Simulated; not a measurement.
# BSiP (triplet): one geometry, many settings at a displaced geometry (v1)

What do other methods and options give for BSiP (triplet) at this geometry, and how long do they take?

The runs use an electronic-structure code, Gaussian basis; the settings change from run to run.

29 further runs of the same task are left out: 5 for a known fault of the program, 9 that didn't finish, 15 set aside as unsound or not needed. Runs told in other sessions of the task aren't counted.

### 1 The geometry

The geometry is a PBE0/def2-TZVP stationary point (not a proven minimum) with its atoms shifted at random (size 0.040 Å).

3 atoms, charge 0, spin multiplicity 3.

Atoms are counted from 1 here; the program's logs count them from 0.

Bond lengths: B1–P2 1.793 Å, B1–Si3 2.101 Å, P2–Si3 2.176 Å. Angles: P2–B1–Si3 67.4°, B1–P2–Si3 63.1°, B1–Si3–P2 49.6°.

### 2 HF (UHF)/cc-pVDZ

in.yaml reads:

```yaml
crystal:
  periodic: [false, false, false]
  atoms:
    - {symbol: B, position_ang: [-0.018576, -1.347153, 0.215004]}
    - {symbol: P, position_ang: [-0.019409, 0.267890, 0.994766]}
    - {symbol: Si, position_ang: [0.028555, 0.223123, -1.179828]}
basis:
  gaussian: {orbitals: cc-pVDZ}
magnetization: {spin_polarized: true, initial_magnetization: 2}
hamiltonian: {xc: hf}
scf: {lower_state_search: light}
output: {orbitals: {seedname: orbitals}}
```

The run is started by

```bash
$ dft run in.yaml --threads 1 --pin off --events-out ev --progress --plain --max-ram 2393MiB
```

The log of the run:

```text
Functional definition: HF
  name "HF"
  cite "Fock, Z. Phys. 61, 126 (1930) doi:10.1007/BF01340294"
  parent pbe
  exchange = exact_x
  correlation = 0
510 factors; integrals over basis functions are off by at most 9.0e-4 eV
mean field evaluation 1: about -17801.0602 eV, gradient 7.9e0 eV
mean field evaluation 2: about -17801.4363 eV, gradient 8.1e0 eV
mean field evaluation 4: about -17802.5519 eV, gradient 2.6e0 eV
mean field evaluation 8: about -17802.8402 eV, gradient 5.0e-1 eV
mean field evaluation 16: about -17802.8656 eV, gradient 2.6e-5 eV
mean field evaluation 32: about -17800.5625 eV, gradient 6.4e0 eV
mean field evaluation 64: about -17802.7737 eV, gradient 6.6e-1 eV
mean field evaluation 96: about -17801.5364 eV, gradient 5.8e0 eV
mean field evaluation 128: about -17801.8428 eV, gradient 4.3e0 eV
mean field evaluation 160: about -17802.8656 eV, gradient 3.0e-5 eV
mean field -17802.86564816 eV, -654.2432453543 hartree, gradient 3.0e-5 eV, S^2 2.083743; 1 other end points of the search recorded, 0 dependent functions left out
reference -17802.86564816 eV, -654.2432453543 hartree; 18, 16 occupied and 32, 34 virtual orbitals, 510 factors
Total energy: -17802.86564816 eV, -654.2432453543 hartree
```

Wall time 1.3 s (1 thread of Arm Neoverse V1, shared host).

From the report: ⟨S²⟩ of the determinant 2.084 (pure triplet: 2.00).

### 3 CASSCF(2,8)/cc-pVDZ

in.yaml reads:

```yaml
crystal:
  periodic: [false, false, false]
  atoms:
    - {symbol: B, position_ang: [-0.018576, -1.347153, 0.215004]}
    - {symbol: P, position_ang: [-0.019409, 0.267890, 0.994766]}
    - {symbol: Si, position_ang: [0.028555, 0.223123, -1.179828]}
basis:
  gaussian: {orbitals: cc-pVDZ}
magnetization: {spin_polarized: false, initial_magnetization: 2}
correlation: {active_space: {window: {electrons: 2, orbitals: 8}}}
scf: {lower_state_search: off}
```

Launched as before.

The log of the run, cut to the lines that bear on the results:

```text
Functional definition: HF
  name "HF"
  cite "Fock, Z. Phys. 61, 126 (1930) doi:10.1007/BF01340294"
  parent pbe
[...]
510 factors; integrals over basis functions are off by at most 9.0e-4 eV
[...]
mean field -17802.65824270 eV, -654.2356233442 hartree, gradient 5.1e-6 eV, S^2 2.000000; 0 other end points of the search recorded, 0 dependent functions left out
reference -17802.65824270 eV, -654.2356233442 hartree; 18, 16 occupied and 32, 34 virtual orbitals, 510 factors
state -17802.80510218 eV, -654.2410203305 hartree
Total energy: -17802.80510218 eV, -654.2410203305 hartree
Checks for a lower state left out: stability, starts, cluster_reference, orbital_swaps, neighbouring_geometries, increment
```

It took 1.2 s on 1 thread of Arm Neoverse V1, shared host.

From the report: 64 determinants; active occupations 0.99, 0.99, 0.00, 0.00, 0.00, 0.00, 0.00, 0.00.

### 4 NEVPT2(6,6)/cc-pVDZ

in.yaml: that of step 3 with these lines changed.

```diff
@@ -9,3 +9,3 @@
 magnetization: {spin_polarized: false, initial_magnetization: 2}
-correlation: {active_space: {window: {electrons: 2, orbitals: 8}}}
-scf: {lower_state_search: off}
+correlation: {method: sc_nevpt2, electrons: outside_noble_gas, active_space: {window: {electrons: 6, orbitals: 6}, states: [{multiplicity: 3, weights: [1, 1, 1, 1]}], root: 0}}
+output: {forces: true}
```

The command is unchanged.

The log of the run, cut to the lines that bear on the results:

```text
Functional definition: HF
  name "HF"
  cite "Fock, Z. Phys. 61, 126 (1930) doi:10.1007/BF01340294"
  parent pbe
[...]
960 factors; integrals over basis functions are off by at most 1.7e-7 eV
[...]
mean field -17802.65829181 eV, -654.2356251488 hartree, gradient 5.1e-6 eV, S^2 2.000000; 8 other end points of the search recorded, 0 dependent functions left out
reference -17802.65829181 eV, -654.2356251488 hartree; 18, 16 occupied and 32, 34 virtual orbitals, 960 factors
state -17802.99600418 eV, -654.2480358495 hartree
state -17801.48829604 eV, -654.1926285973 hartree
state -17801.44799269 eV, -654.1911474764 hartree
state -17801.16366048 eV, -654.1806984605 hartree
state -17802.99600418 eV, -654.2480358495 hartree; corrected -17809.58522651 eV, -654.4901853038 hartree
state -17801.48829604 eV, -654.1926285973 hartree; corrected -17808.15156722 eV, -654.4374992966 hartree
state -17801.44799269 eV, -654.1911474764 hartree; corrected -17807.79467120 eV, -654.4243836100 hartree
state -17801.16366048 eV, -654.1806984605 hartree; corrected -17807.34177046 eV, -654.4077398146 hartree
[...]
Total energy: -17809.58522651 eV, -654.4901853038 hartree
Atom 0 at    -0.018576    -1.347153     0.215004 Å, force    -0.000480    -0.960978    -0.420153 eV/Å
Atom 1 at    -0.019409     0.267890     0.994766 Å, force    -0.004488     0.932761     0.630284 eV/Å
Atom 2 at     0.028555     0.223123    -1.179828 Å, force     0.004968     0.028218    -0.210132 eV/Å
Dipole moment:     0.002206     0.119213    -0.044277 e Å
```

Run time: 7.5 s. Hardware: 1 thread of Arm Neoverse V1, shared host.

From the report: 200 determinants; active occupations (of the averaged states) 1.68, 1.65, 1.49, 0.84, 0.29, 0.06.

### 5 CCSD(T) on ROHF/def2-SVP

in.yaml reads:

```yaml
crystal:
  periodic: [false, false, false]
  atoms:
    - {symbol: B, position_ang: [-0.018576, -1.347153, 0.215004]}
    - {symbol: P, position_ang: [-0.019409, 0.267890, 0.994766]}
    - {symbol: Si, position_ang: [0.028555, 0.223123, -1.179828]}
basis:
  gaussian: {orbitals: def2-SVP, point_charges: [{charge: -1.00, position_ang: [3.753, -0.347, -0.234]}]}
magnetization: {spin_polarized: false, initial_magnetization: 2}
correlation: {method: ccsd_t, electrons: outside_noble_gas}
scf: {lower_state_search: full}
output: {forces: true}
```

Same command.

The log of the run, cut to the lines that bear on the results:

```text
Functional definition: HF
  name "HF"
  cite "Fock, Z. Phys. 61, 126 (1930) doi:10.1007/BF01340294"
  parent pbe
[...]
470 factors; integrals over basis functions are off by at most 1.1e-3 eV
[...]
mean field -17796.76470885 eV, -654.0190399700 hartree, gradient 2.7e-6 eV, S^2 2.000000; 15 other end points of the search recorded, 0 dependent functions left out
[...]
determinant -17796.76470885 eV, -654.0190399700 hartree, with singles and doubles -17804.24926883 eV, -654.2940924760 hartree
determinant -17795.48529431 eV, -653.9720223526 hartree, with singles and doubles -17802.58479400 eV, -654.2329241540 hartree
determinant -17794.17223077 eV, -653.9237681578 hartree, with singles and doubles -17802.01753190 eV, -654.2120776566 hartree
determinant -17793.68252679 eV, -653.9057718683 hartree, with singles and doubles -17801.09319020 eV, -654.1781087256 hartree
11 core orbitals not correlated: weight in the atoms' cores, before any rotation towards them, 1.000 or more for the frozen orbitals, at most 0.000 for the correlated occupied ones
reference -17796.76470885 eV, -654.0190399700 hartree; 7, 5 occupied and 32, 34 virtual orbitals, 470 factors
second order -6.68643936 eV of doubles, -0.09375938 eV of singles
cycle   1  -7.48443898 eV  change    1.2e-4 eV  update   2.6e-3
[...]
cycle  14  -7.48610029 eV  change   -8.1e-7 eV  update   7.0e-7
perturbative correction -0.47640555 eV, -0.0175075810 hartree
[...]
Total energy: -17804.72721469 eV, -654.3116566624 hartree
Atom 0 at    -0.018576    -1.347153     0.215004 Å, force    -0.032587    -0.274294    -0.424642 eV/Å
Atom 1 at    -0.019409     0.267890     0.994766 Å, force     0.013312     0.481336     0.199006 eV/Å
Atom 2 at     0.028555     0.223123    -1.179828 Å, force     0.253518    -0.259526     0.292364 eV/Å
Dipole moment:     0.329329     0.170650    -0.123503 e Å
```

Run time: 11 s. Hardware: 1 thread of Arm Neoverse V1, shared host.

From the report: correlation -7.9625 eV; T1 0.036; largest double amplitude 0.06.

### 6 BCCD on UHF/cc-pVDZ

in.yaml reads:

```yaml
crystal:
  periodic: [false, false, false]
  atoms:
    - {symbol: B, position_ang: [-0.018576, -1.347153, 0.215004]}
    - {symbol: P, position_ang: [-0.019409, 0.267890, 0.994766]}
    - {symbol: Si, position_ang: [0.028555, 0.223123, -1.179828]}
basis:
  gaussian: {orbitals: cc-pVDZ, point_charges: [{charge: -1.00, position_ang: [2.994, -0.704, 0.821]}]}
magnetization: {spin_polarized: true, initial_magnetization: 2}
hamiltonian: {pseudopotentials: {relativity: scalar}}
correlation: {method: bccd, electrons: valence}
accuracy: high
scf: {lower_state_search: off}
```

Same command.

The log of the run, cut to the lines that bear on the results:

```text
Functional definition: HF
  name "HF"
  cite "Fock, Z. Phys. 61, 126 (1930) doi:10.1007/BF01340294"
  parent pbe
[...]
1080 factors; integrals over basis functions are off by at most 3.3e-9 eV
[...]
mean field -17837.97268943 eV, -655.5334053243 hartree, gradient 5.1e-8 eV, S^2 2.098571; 0 other end points of the search recorded, 0 dependent functions left out
11 core orbitals not correlated: weight in the atoms' cores, before any rotation towards them, 1.000 or more for the frozen orbitals, at most 0.000 for the correlated occupied ones
reference -17837.97268943 eV, -655.5334053243 hartree; 7, 5 occupied and 32, 34 virtual orbitals, 1080 factors
second order -6.55304569 eV of doubles, -0.00000000 eV of singles
cycle   1  -6.95597249 eV  change   -4.0e-1 eV  update   1.1e-1
[...]
cycle  36  -7.33473508 eV  change  -3.7e-11 eV  update   1.1e-9
Total energy: -17845.30742451 eV, -655.8029518668 hartree
Relativity: scalar
Checks for a lower state left out: stability, starts, cluster_reference, orbital_swaps, neighbouring_geometries, increment
```

Run time: 5.5 s. Hardware: 1 thread of Arm Neoverse V1, shared host.

From the report: ⟨S²⟩ of the determinant 2.099 (pure triplet: 2.00); correlation -7.3347 eV; largest double amplitude 0.06.

### 7 CASSCF(4,3)/cc-pVDZ

in.yaml reads:

```yaml
crystal:
  periodic: [false, false, false]
  atoms:
    - {symbol: B, position_ang: [-0.018576, -1.347153, 0.215004]}
    - {symbol: P, position_ang: [-0.019409, 0.267890, 0.994766]}
    - {symbol: Si, position_ang: [0.028555, 0.223123, -1.179828]}
basis:
  gaussian: {orbitals: cc-pVDZ}
magnetization: {spin_polarized: false, initial_magnetization: 2}
correlation: {active_space: {window: {electrons: 4, orbitals: 3}}}
```

The command is unchanged.

The log of the run:

```text
Functional definition: HF
  name "HF"
  cite "Fock, Z. Phys. 61, 126 (1930) doi:10.1007/BF01340294"
  parent pbe
  exchange = exact_x
  correlation = 0
510 factors; integrals over basis functions are off by at most 9.0e-4 eV
mean field evaluation 1: about -17801.1043 eV, gradient 8.9e0 eV
mean field evaluation 2: about -17801.4730 eV, gradient 9.2e0 eV
mean field evaluation 4: about -17802.4553 eV, gradient 2.9e0 eV
mean field evaluation 8: about -17802.6526 eV, gradient 5.1e-1 eV
mean field evaluation 16: about -17802.6582 eV, gradient 5.1e-6 eV
mean field evaluation 32: about -17800.3127 eV, gradient 3.6e-1 eV
mean field evaluation 64: about -17801.3552 eV, gradient 2.5e0 eV
mean field evaluation 96: about -17802.6350 eV, gradient 1.1e0 eV
mean field -17802.65824270 eV, -654.2356233442 hartree, gradient 5.1e-6 eV, S^2 2.000000; 8 other end points of the search recorded, 0 dependent functions left out
reference -17802.65824270 eV, -654.2356233442 hartree; 18, 16 occupied and 32, 34 virtual orbitals, 510 factors
state -17802.65824270 eV, -654.2356233442 hartree
Total energy: -17802.65824270 eV, -654.2356233442 hartree
```

Wall time 3.7 s (1 thread of Arm Neoverse V1, shared host).

From the report: 9 determinants; active occupations 2.00, 1.00, 1.00. With so small a space the active step adds no correlation: the energy is the mean field's.

### 8 MP2 on UHF/STO-3G

in.yaml reads:

```yaml
crystal:
  periodic: [false, false, false]
  atoms:
    - {symbol: B, position_ang: [-0.018576, -1.347153, 0.215004]}
    - {symbol: P, position_ang: [-0.019409, 0.267890, 0.994766]}
    - {symbol: Si, position_ang: [0.028555, 0.223123, -1.179828]}
basis:
  gaussian: {orbitals: STO-3G}
magnetization: {spin_polarized: true, initial_magnetization: 2}
correlation: {method: mp2, electrons: valence}
output: {forces: true}
```

Launched as before.

The log of the run, cut to the lines that bear on the results:

```text
Functional definition: HF
  name "HF"
  cite "Fock, Z. Phys. 61, 126 (1930) doi:10.1007/BF01340294"
  parent pbe
[...]
257 factors; integrals over basis functions are off by at most 1.0e-4 eV
[...]
mean field -17597.90240186 eV, -646.7109849819 hartree, gradient 2.8e-6 eV, S^2 2.287965; 8 other end points of the search recorded, 0 dependent functions left out
11 core orbitals not correlated: weight in the atoms' cores, before any rotation towards them, 1.000 or more for the frozen orbitals, at most 0.000 for the correlated occupied ones
reference -17597.90240186 eV, -646.7109849819 hartree; 7, 5 occupied and 5, 7 virtual orbitals, 257 factors
second order -2.95638392 eV of doubles, -0.00000000 eV of singles
[...]
Total energy: -17600.85878578 eV, -646.8196300869 hartree
Atom 0 at    -0.018576    -1.347153     0.215004 Å, force     0.022669     2.180524    -0.015764 eV/Å
Atom 1 at    -0.019409     0.267890     0.994766 Å, force     0.059872    -1.456409    -3.358211 eV/Å
Atom 2 at     0.028555     0.223123    -1.179828 Å, force    -0.082540    -0.724115     3.373975 eV/Å
Dipole moment:     0.002968     0.069389    -0.101396 e Å
```

Wall time 0.66 s (1 thread of Arm Neoverse V1, shared host).

From the report: ⟨S²⟩ of the determinant 2.288 (pure triplet: 2.00).

### 9 CCSDT(Q) on ROHF/STO-3G

in.yaml: that of step 8 with these lines changed.

```diff
@@ -8,4 +8,5 @@
   gaussian: {orbitals: STO-3G}
-magnetization: {spin_polarized: true, initial_magnetization: 2}
-correlation: {method: mp2, electrons: valence}
+magnetization: {spin_polarized: false, initial_magnetization: 2}
+hamiltonian: {pseudopotentials: {relativity: none}}
+correlation: {method: ccsdt_q, electrons: outside_noble_gas}
 output: {forces: true}
```

The command is unchanged.

The log of the run, cut to the lines that bear on the results:

```text
Functional definition: HF
  name "HF"
  cite "Fock, Z. Phys. 61, 126 (1930) doi:10.1007/BF01340294"
  parent pbe
[...]
409 factors; integrals over basis functions are off by at most 2.7e-8 eV
[...]
mean field -17597.56863301 eV, -646.6987192025 hartree, gradient 1.7e-6 eV, S^2 2.000000; 14 other end points of the search recorded, 0 dependent functions left out
[...]
determinant -17597.56863301 eV, -646.6987192025 hartree, with singles and doubles -17601.65382912 eV, -646.8488473907 hartree
determinant -17596.40459108 eV, -646.6559414509 hartree, with singles and doubles -17599.64794078 eV, -646.7751323537 hartree
determinant -17596.01356037 eV, -646.6415713371 hartree, with singles and doubles -17600.05883800 eV, -646.7902325482 hartree
determinant -17595.02569467 eV, -646.6052679424 hartree, with singles and doubles -17599.33337600 eV, -646.7635723114 hartree
[...]
11 core orbitals not correlated: weight in the atoms' cores, before any rotation towards them, 1.000 or more for the frozen orbitals, at most 0.000 for the correlated occupied ones
reference -17597.56863301 eV, -646.6987192025 hartree; 7, 5 occupied and 5, 7 virtual orbitals, 409 factors
second order -3.57505190 eV of doubles, -0.08491874 eV of singles
cycle   1  -3.74158843 eV  change   -7.9e-2 eV  update   1.3e-1
[...]
cycle  22  -4.36062713 eV  change   -1.1e-7 eV  update   5.6e-7
perturbative correction -0.02222055 eV, -0.0008165900 hartree
[...]
Total energy: -17601.95148068 eV, -646.8597858839 hartree
Atom 0 at    -0.018576    -1.347153     0.215004 Å, force     0.021435     1.134385    -0.441226 eV/Å
Atom 1 at    -0.019409     0.267890     0.994766 Å, force     0.019077    -0.430723    -1.054706 eV/Å
Atom 2 at     0.028555     0.223123    -1.179828 Å, force    -0.040512    -0.703663     1.495932 eV/Å
Dipole moment:     0.004660     0.193317    -0.120428 e Å
```

Wall time 14 s (1 thread of Arm Neoverse V1, shared host); peak memory 0.26 GiB.

From the report: correlation -4.3828 eV; T1 0.033; largest double amplitude 0.11.

### 10 CCSD on ROHF/cc-pVDZ

in.yaml reads:

```yaml
crystal:
  periodic: [false, false, false]
  atoms:
    - {symbol: B, position_ang: [-0.018576, -1.347153, 0.215004]}
    - {symbol: P, position_ang: [-0.019409, 0.267890, 0.994766]}
    - {symbol: Si, position_ang: [0.028555, 0.223123, -1.179828]}
basis:
  gaussian: {orbitals: cc-pVDZ}
magnetization: {spin_polarized: false, initial_magnetization: 2}
correlation: {method: ccsd, electrons: all, diis_vectors: 1}
accuracy: high
scf: {lower_state_search: light}
output: {forces: true}
```

The command is unchanged.

The log of the run, cut to the lines that bear on the results:

```text
Functional definition: HF
  name "HF"
  cite "Fock, Z. Phys. 61, 126 (1930) doi:10.1007/BF01340294"
  parent pbe
[...]
1080 factors; integrals over basis functions are off by at most 3.3e-9 eV
[...]
mean field -17802.65829187 eV, -654.2356251508 hartree, gradient 2.6e-8 eV, S^2 2.000000; 12 other end points of the search recorded, 0 dependent functions left out
[...]
determinant -17802.65829187 eV, -654.2356251508 hartree, with singles and doubles -17810.57181564 eV, -654.5264417857 hartree
determinant -17801.14133342 eV, -654.1798779563 hartree, with singles and doubles -17809.08755464 eV, -654.4718961999 hartree
determinant -17801.05408928 eV, -654.1766717933 hartree, with singles and doubles -17808.60539067 eV, -654.4541770010 hartree
determinant -17800.31491980 eV, -654.1495078159 hartree, with singles and doubles -17808.59670138 eV, -654.4538576755 hartree
determinant -17800.15246532 eV, -654.1435377237 hartree, with singles and doubles -17808.53782725 eV, -654.4516940910 hartree
determinant -17799.76180415 eV, -654.1291811908 hartree, with singles and doubles -17807.83909288 eV, -654.4260160764 hartree
determinant -17799.53466442 eV, -654.1208339596 hartree, with singles and doubles -17807.35178303 eV, -654.4081077699 hartree
reference -17802.65829187 eV, -654.2356251508 hartree; 18, 16 occupied and 32, 34 virtual orbitals, 1080 factors
second order -7.14713649 eV of doubles, -0.09610112 eV of singles
cycle   1  -7.91346121 eV  change    6.3e-5 eV  update   2.7e-3
[...]
cycle  45  -7.91520662 eV  change    2.3e-9 eV  update   3.7e-9
[...]
Total energy: -17810.57349848 eV, -654.5265036289 hartree
Atom 0 at    -0.018576    -1.347153     0.215004 Å, force     0.000940    -0.785189    -0.403116 eV/Å
Atom 1 at    -0.019409     0.267890     0.994766 Å, force    -0.002751     0.804887     0.493517 eV/Å
Atom 2 at     0.028555     0.223123    -1.179828 Å, force     0.001811    -0.019699    -0.090401 eV/Å
Dipole moment:     0.004432     0.163921    -0.123703 e Å
```

Wall time 97 s (1 thread of Arm Neoverse V1, shared host); peak memory 0.45 GiB.

From the report: correlation -7.9152 eV; T1 0.021; largest double amplitude 0.07.

### 11 The runs in one table

Where basis and cores are those of an earlier UCCSDT(Q)/cc-pVDZ run (-17810.7613 eV), and the records show the same count of frozen orbitals and kind of state, the miss against it is given; a blank cell means that this couldn't be shown.

```csv
level,correlated,functions,energy (eV),from UCCSDT(Q) (meV),time
HF (UHF)/cc-pVDZ,,50,-17802.8656,7895.7,1.3 s
"CASSCF(2,8)/cc-pVDZ",,50,-17802.8051,7956.2,1.2 s
"NEVPT2(6,6)/cc-pVDZ (lowest root of an average)",outside noble gas,50,-17809.5852,,7.5 s
CCSD(T) on ROHF/def2-SVP (beside a point charge),outside noble gas,50,-17804.7272,,11 s
"BCCD on UHF/cc-pVDZ (beside a point charge, relativity set)",valence,50,-17845.3074,,5.5 s
"CASSCF(4,3)/cc-pVDZ",,50,-17802.6582,8103.1,3.7 s
MP2 on UHF/STO-3G,valence,23,-17600.8588,,0.66 s
CCSDT(Q) on ROHF/STO-3G,outside noble gas,23,-17601.9515,,14 s
CCSD on ROHF/cc-pVDZ,all,50,-17810.5735,,97 s
```

### 12 What came out

```
quantity                       value
    runs                           9
quickest   MP2 on UHF/STO-3G, 0.66 s
 slowest  CCSD on ROHF/cc-pVDZ, 97 s
```

What this shows: Total energies in different bases, with other cores or another treatment of relativity can't be set against each other. CCSD on ROHF/cc-pVDZ took 147 times as long as MP2 on UHF/STO-3G; the jobs differ in more than the method. Hartree-Fock, CASSCF and CASCI lack dynamic correlation by design.
